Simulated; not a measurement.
A calculation on 1T (CdI2-type) HfSe2 returned lattice constant a 3.773 Å, lattice parameter c 7.023 Å, formation enthalpy -1.341 eV/atom.

For reference: lattice constant a 3.748 Å (measured, temperature not stated, no zero-point or thermal correction; as tabulated in Björkman (2014), arXiv:1406.2436); lattice parameter c 6.153 Å (measured, temperature not stated, zero-point anharmonic expansion removed (computed with revB86b-DF2); no thermal correction; as tabulated in Björkman (2014), arXiv:1406.2436).

Q: Which level of theory produced these numbers?
(A) PBE
(B) r²SCANh
(C) LDA
(D) r²SCAN

A: A, PBE

The others give: r²SCAN 3.773 Å, 6.459 Å, -1.554 eV/atom; r²SCANh 3.773 Å, 6.462 Å, -1.606 eV/atom; LDA 3.666 Å, 5.994 Å, -1.322 eV/atom.

Unless a cell is named, each level is at its own relaxed cell (LDA 23.26, PBE 28.86, r²SCAN 26.54, r²SCANh 26.56 Å³/atom).

Caveats: LDA has no dispersion term either, though it tends to give short spacings of layers, chains or molecules (LDA); an element that serves as reference has a cell well above its measured volume (r²SCAN, r²SCANh, PBE); for a layered or molecular solid the relaxed cell lies over 5 % above the published volume, where the minimum can be shallow (r²SCAN, r²SCANh, PBE); the cell comes from a level without a dispersion term, which matters for the spacing of layers, chains or molecules (r²SCAN, r²SCANh, PBE). The program's density-functional and Hartree–Fock values are scalar-relativistic unless marked +SOC, with PAW data made under PBE.
